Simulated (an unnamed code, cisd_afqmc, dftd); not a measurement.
System: SiH2, charge 0, singlet. SiH2 (SMILES [SiH2]).
B3LYP-D3(BJ)/def2-TZVP minimum from the unnamed code:
```xyz
3

Si     0.0052     0.0009     0.1327
H     -0.0342     1.0849    -0.9366
H     -0.0389    -1.0973    -0.9218
```

Quantity: enthalpy of formation at 298 K (by atomisation, with harmonic B3LYP-D3(BJ) thermal terms and the atoms' measured values of the G2/97 table; no spin-orbit terms), in kJ/mol. Radicals and triplets start from unrestricted determinants; spin-orbit coupling is neglected. Cores are frozen in correlated methods. Rows without X2C or -DK are non-relativistic. The Monte Carlo rows (phaseless AFQMC, CISD trial, step 0.005/hartree) carry one-sigma bars that omit the constraint's bias. Outlying blocks are dropped, and bars are widened where a walk drifts. Over all cases where full CI ran beside it in this data, AFQMC minus full CI had a median of +0.1 mEh and passed +0.4 mEh in a tenth of the cases. CBS(X,Y): correlation extrapolated as X^-3, Hartree-Fock from the larger set (Q,5: extrapolated as (X+1)exp(-9√X)). A bracket is a step between two methods taken in the basis named. The functionals are non-relativistic, so their misses hold any scalar relativity. Double hybrids freeze cores in their MP2 part. '+ core + X2C': CCSD(T) terms for core correlation (cc-pwCVTZ, 1s frozen past Ne) and scalar relativity (cc-pVTZ-DK). Full CI freezes restricted core orbitals, also for open shells; the composite that ends in it estimates full CI at the basis-set limit. Where a partner has so few electrons that a lower coupled-cluster level is exact, that level stands in. The restricted determinant of H2Si ([SiH2], singlet) is unstable towards broken spin symmetry in at least one set run.

Measured: 65.2 kcal/mol, 272.8 kJ/mol (G2/97 table in ASE (Curtiss et al.)); atomic spin-orbit terms, which the calculations lack, would raise the computed values.

| level | program | enthalpy of formation at 298 K (kJ/mol) | error against that value |
|---|---|---|---|
| r2SCAN-D3(BJ)/def2-TZVPD | unnamed code + dftd3 | 283.9 | 11.1 |
| CAM-B3LYP-D4/def2-TZVPD | unnamed code + dftd4 | 263.2 | -9.6 |
| B2GP-PLYP-D3(BJ)/def2-TZVPD | unnamed code + dftd3 | 281.2 | 8.4 |
| MP2/cc-pV(D+d)Z | unnamed code | 339.3 | 66.5 |
| MP2/cc-pV(5+d)Z | unnamed code | 291.0 | 18.2 |
| CCSD(T)/cc-pV(T+d)Z | unnamed code | 278.9 | 6.1 |
| CCSD(T)/CBS(cc-pV(T+d)Z,cc-pV(Q+d)Z) | unnamed code | 261.9 | -10.9 |
| CCSDTQ/cc-pV(T+d)Z | unnamed code | 278.6 | 5.8 |
| AFQMC/CISD/cc-pV(D+d)Z | cisd_afqmc | 311.7 ± 0.3 | 38.9 |
| AFQMC/CISD/cc-pV(Q+d)Z | cisd_afqmc | 268.9 ± 0.4 | -3.9 |
| FCI/cc-pV(D+d)Z | unnamed code | 311.1 | 38.3 |
| CCSD(T)/CBS(cc-pV(Q+d)Z,cc-pV(5+d)Z) + [CCSDT(Q) - CCSD(T)]/cc-pV(D+d)Z + core + X2C | unnamed code | 263.9 | -8.9 |
| CCSD(T)/CBS(cc-pV(Q+d)Z,cc-pV(5+d)Z) + [AFQMC/CISD - CCSD(T)]/cc-pV(T+d)Z + core + X2C | unnamed code + cisd_afqmc | 264.2 ± 0.4 | -8.6 |
| CCSD(T)/CBS(cc-pV(Q+d)Z,cc-pV(5+d)Z) + [CCSDT(Q) - CCSD(T)]/cc-pV(5+d)Z + [FCI - CCSDT(Q)]/cc-pV(D+d)Z + core + X2C | unnamed code | 264.1 | -8.7 |
